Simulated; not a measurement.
**Where PBE misses the formation enthalpy: 17 values for a set of intermetallic compounds**

PBE (unnamed code) was set against 17 reference values (L1₂ (Cu3Au-type) Al3Sc, CsCl-type AuZn (cubic form, which distorts at low temperature), CsCl-type CoAl, L1₂ (Cu3Au-type) Cu3Au, L1₀ (CuAu-type) CuAu, CsCl-type CuZn, CsCl-type FeAl, L1₀ (CuAu-type) FePt, antifluorite Mg2Ge, A15 Nb3Sn (cubic form, which distorts at low temperature), L1₂ (Cu3Au-type) Ni3Al, CsCl-type NiAl, CsCl-type RuAl, TiAl3 (I4/mmm, No. 139), L1₀ (CuAu-type) TiAl, CsCl-type TiCo, ZrAl3 (I4/mmm, No. 139)), measured values at room or unstated temperature, uncorrected unless marked, so that the deviations hold thermal and zero-point effects besides the level's error. Its mean deviation is +0.008 eV/atom and its mean absolute deviation 0.030 eV/atom (median 0.026 eV/atom); 15 of 17 lie within 0.05 eV/atom, and the value is above the reference in 9 of 17 cases.

All rows, largest deviation first (by eV/atom; values in eV/atom; a dash: no usable value at that level):

```json
[
 {"solid": "antifluorite Mg2Ge", "reference": "-0.398", "PBE": "-0.276", "PBE deviation (eV/atom)": "+0.122", "in %": "+31", "HSE06": "-0.323", "r²SCAN": "–", "r²SCAN+rVV10": "–"},
 {"solid": "CsCl-type CoAl", "reference": "-0.537", "PBE": "-0.591", "PBE deviation (eV/atom)": "-0.055", "in %": "-10", "HSE06": "–", "r²SCAN": "-0.542", "r²SCAN+rVV10": "-0.538"},
 {"solid": "CsCl-type TiCo", "reference": "-0.428", "PBE": "-0.381", "PBE deviation (eV/atom)": "+0.047", "in %": "+11", "HSE06": "-0.097", "r²SCAN": "-0.271", "r²SCAN+rVV10": "-0.273"},
 {"solid": "L1₀ (CuAu-type) CuAu", "reference": "-0.093", "PBE": "-0.052", "PBE deviation (eV/atom)": "+0.041", "in %": "+44", "HSE06": "-0.094", "r²SCAN": "-0.054", "r²SCAN+rVV10": "-0.053"},
 {"solid": "CsCl-type FeAl", "reference": "-0.260", "PBE": "-0.300", "PBE deviation (eV/atom)": "-0.040", "in %": "-15", "HSE06": "0.304", "r²SCAN": "-0.069", "r²SCAN+rVV10": "-0.070"},
 {"solid": "CsCl-type CuZn", "reference": "-0.124", "PBE": "-0.091", "PBE deviation (eV/atom)": "+0.033", "in %": "+27", "HSE06": "-0.135", "r²SCAN": "-0.108", "r²SCAN+rVV10": "-0.111"},
 {"solid": "L1₂ (Cu3Au-type) Cu3Au", "reference": "-0.074", "PBE": "-0.041", "PBE deviation (eV/atom)": "+0.033", "in %": "+45", "HSE06": "-0.080", "r²SCAN": "–", "r²SCAN+rVV10": "–"},
 {"solid": "A15 Nb3Sn (cubic form, which distorts at low temperature)", "reference": "-0.158", "PBE": "-0.185", "PBE deviation (eV/atom)": "-0.028", "in %": "-18", "HSE06": "–", "r²SCAN": "-0.260", "r²SCAN+rVV10": "-0.269"},
 {"solid": "L1₀ (CuAu-type) TiAl", "reference": "-0.38", "PBE": "-0.406", "PBE deviation (eV/atom)": "-0.026", "in %": "-7", "HSE06": "-0.451", "r²SCAN": "-0.453", "r²SCAN+rVV10": "-0.452"},
 {"solid": "CsCl-type AuZn (cubic form, which distorts at low temperature)", "reference": "-0.235", "PBE": "-0.213", "PBE deviation (eV/atom)": "+0.022", "in %": "+9", "HSE06": "-0.259", "r²SCAN": "-0.220", "r²SCAN+rVV10": "-0.221"},
 {"solid": "TiAl3 (I4/mmm, No. 139)", "reference": "-0.379", "PBE": "-0.398", "PBE deviation (eV/atom)": "-0.019", "in %": "-5", "HSE06": "–", "r²SCAN": "-0.436", "r²SCAN+rVV10": "-0.436"},
 {"solid": "CsCl-type NiAl", "reference": "-0.640", "PBE": "-0.654", "PBE deviation (eV/atom)": "-0.014", "in %": "-2", "HSE06": "–", "r²SCAN": "-0.676", "r²SCAN+rVV10": "-0.670"},
 {"solid": "ZrAl3 (I4/mmm, No. 139)", "reference": "-0.502", "PBE": "-0.489", "PBE deviation (eV/atom)": "+0.012", "in %": "+2", "HSE06": "-0.562", "r²SCAN": "–", "r²SCAN+rVV10": "–"},
 {"solid": "L1₀ (CuAu-type) FePt", "reference": "-0.238", "PBE": "-0.229", "PBE deviation (eV/atom)": "+0.010", "in %": "+4", "HSE06": "-0.531", "r²SCAN": "-0.340", "r²SCAN+rVV10": "-0.334"},
 {"solid": "L1₂ (Cu3Au-type) Ni3Al", "reference": "-0.420", "PBE": "-0.429", "PBE deviation (eV/atom)": "-0.009", "in %": "-2", "HSE06": "-0.472", "r²SCAN": "-0.424", "r²SCAN+rVV10": "-0.420"},
 {"solid": "CsCl-type RuAl", "reference": "-0.644", "PBE": "-0.639", "PBE deviation (eV/atom)": "+0.005", "in %": "+1", "HSE06": "–", "r²SCAN": "-0.714", "r²SCAN+rVV10": "-0.699"},
 {"solid": "L1₂ (Cu3Au-type) Al3Sc", "reference": "-0.451", "PBE": "-0.454", "PBE deviation (eV/atom)": "-0.003", "in %": "-1", "HSE06": "-0.494", "r²SCAN": "-0.491", "r²SCAN+rVV10": "-0.496"}
]
```

Spin–orbit coupling is left out, also for the solids with elements from indium on (CsCl-type AuZn, L1₂ (Cu3Au-type) Cu3Au, L1₀ (CuAu-type) CuAu, L1₀ (CuAu-type) FePt, A15 Nb3Sn); its size isn't shown.

Exact exchange on metals is sensitive to the k mesh. Formation is from the elements' reference phases, gases as molecules.

Differences are worked out from unrounded values.

Programs: unnamed code.

Run without spin polarisation: CsCl-type NiAl, TiAl3, ZrAl3, CsCl-type CoAl (r²SCAN+rVV10 alone), CsCl-type TiCo (r²SCAN+rVV10 alone), L1₀ (CuAu-type) CuAu (r²SCAN+rVV10 alone), CsCl-type FeAl (r²SCAN+rVV10 alone), CsCl-type CuZn (r²SCAN+rVV10 alone), A15 Nb3Sn (r²SCAN+rVV10 alone), L1₀ (CuAu-type) TiAl (r²SCAN+rVV10 alone), CsCl-type AuZn (r²SCAN+rVV10 alone), CsCl-type RuAl (r²SCAN+rVV10 alone), L1₂ (Cu3Au-type) Al3Sc (r²SCAN+rVV10 alone). Meta-GGAs and exact exchange favour moments, which can bear on CsCl-type CoAl, CsCl-type TiCo, CsCl-type FeAl, L1₀ (CuAu-type) TiAl, L1₀ (CuAu-type) FePt, L1₂ (Cu3Au-type) Ni3Al, L1₂ (Cu3Au-type) Al3Sc.

Density-functional runs with spin start from parallel moments for L1₀ (CuAu-type) FePt, parallel moments for L1₂ (Cu3Au-type) Ni3Al, parallel moments for CsCl-type CoAl. CsCl-type FeAl was given no starting moments and is non-magnetic under PBE, though PBE's own ground state for it is ferromagnetic. Its formation enthalpies, taken against ferromagnetic iron, can therefore lie too high, most of all under r²SCAN and HSE06, and don't show these levels' true misses.

The solid named is at each level's own relaxed cell; a reference phase can be a single point on another level's cell. Caveats: exact exchange on metals is sensitive to the k mesh and can open a false gap (HSE06: antifluorite Mg2Ge, CsCl-type TiCo, L1₀ (CuAu-type) CuAu, CsCl-type FeAl, CsCl-type CuZn, L1₂ (Cu3Au-type) Cu3Au and 3 more); symmetry holds this phase in the static calculation, where it need not be a minimum (PBE: CsCl-type AuZn, A15 Nb3Sn; r²SCAN: A15 Nb3Sn, CsCl-type AuZn; r²SCAN+rVV10: A15 Nb3Sn, CsCl-type AuZn; HSE06: CsCl-type AuZn); the magnetic order was assumed, not searched for or taken from measurement (r²SCAN: CsCl-type CoAl); the run warned that the count of filled bands differs between k points (HSE06: antifluorite Mg2Ge, CsCl-type TiCo, L1₀ (CuAu-type) CuAu, CsCl-type FeAl, CsCl-type CuZn, L1₂ (Cu3Au-type) Cu3Au and 3 more). The unnamed code's density-functional and Hartree–Fock values are scalar-relativistic unless marked +SOC, with PAW data made under PBE.

Not in this set, of the intermetallic compounds with a reference value in our tables and a result at some level: 144 for no value at PBE (not run, a failed fit, an unstable or unbound cell, or a value held back for tests); 67 for a reference of another kind, counted apart; 6 for a run that ended without the magnetic order (PBE); 2 for a run that failed a test (PBE). These can be a level's best or worst cases. At least 23 more with a reference value are held back for tests. Solids without a released value at any level aren't counted. Sums of energies from LAMMPS, tight-binding programs and other DFT programs aren't taken. Layered and molecular crystals are counted apart.

References as tabulated in Wang et al. (2021), doi:10.1038/s41598-021-94550-5; Nepal et al. (2019), arXiv:1905.09348; Nepal et al. (2020), arXiv:2007.11150; Zope and Mishin (2003), arXiv:cond-mat/0306298.
